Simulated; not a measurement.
**PtS, first-principles data**

PtS:
```
PtS
1.0
    3.49561     0.00000     0.00000
    0.00000     3.49561     0.00000
    0.00000     0.00000     6.11118
Pt S
2 2
Direct
  0.50000   0.00000   0.50000
  0.00000   0.50000   0.00000
  0.00000   0.00000   0.75000
  0.00000   0.00000   0.25000
```

Space group P4_2/mmc (No. 131); conventional cell a = b = 3.4956 Å, c = 6.1112 Å, α = β = γ = 90.00°.

Method: r²SCAN in a plane-wave PAW code. Structure relaxed to zero pressure with the same functional. Other levels are named where they apply.

**Cell and energy**

| Property | Value |
|---|---|
| Volume per atom | 18.67 Å³ |
| Density | 10.10 g/cm³ |
| Formation energy from the elements (no fitted shifts) | -0.55 eV/atom |

**Electronic structure**

| Item | Result |
|---|---|
| Band gap | 0.79 eV (direct) |
| Valence-band maximum | at M |
| Conduction-band minimum | at M |
| Electron effective mass | 0.78, 1.4, 1.4 mₑ (principal values) |
| Electron effective mass with spin–orbit coupling | 0.98, 1.6, 1.6 mₑ (principal values) |
| Hole effective mass with spin–orbit coupling | 0.27, 0.27, 4.4 mₑ (principal values) |
| HSE06 gap on the r²SCAN cell | 1.76 eV |
| Gap with spin–orbit coupling | 0.70 eV |

**Mechanics**

| Item | Value |
|---|---|
| Bulk modulus (Birch–Murnaghan fit) | 135 GPa |
| Pressure derivative B′ | 4.1 |

**Charges**

| Quantity | Result |
|---|---|
| Bader charges | Pt +0.31, S -0.31 e |

Measured values beside these (the calculation is for a static lattice, so differences also hold thermal and zero-point effects unless the basis says static lattice):

| quantity | measured | r²SCAN | basis and source |
|---|---|---|---|
| gap (eV) | 0.80 | 0.79 (0.70 with spin–orbit coupling); HSE06 1.76 | room temperature; as given in M. J. van Setten, M. Giantomassi, X. Gonze et al., Physical review. B. (2017), arXiv:1709.07349 |

The workflow started from a Materials Project entry (that database holds measured and hypothetical structures alike); the Crystallography Open Database files this formula in space group No. 131, but the cells were not matched. Its standing as an ambient phase is unchecked. The cell was relaxed with r²SCAN under the symmetry of its start; whether a distortion lowers the energy is not shown. The run is not spin-polarised. The references are the lowest solids computed at this level, not always the standard phases. Scalar-relativistic: spin–orbit coupling is off unless named, which matters more the heavier the elements.

Potentials: the later of the program's two PAW sets.
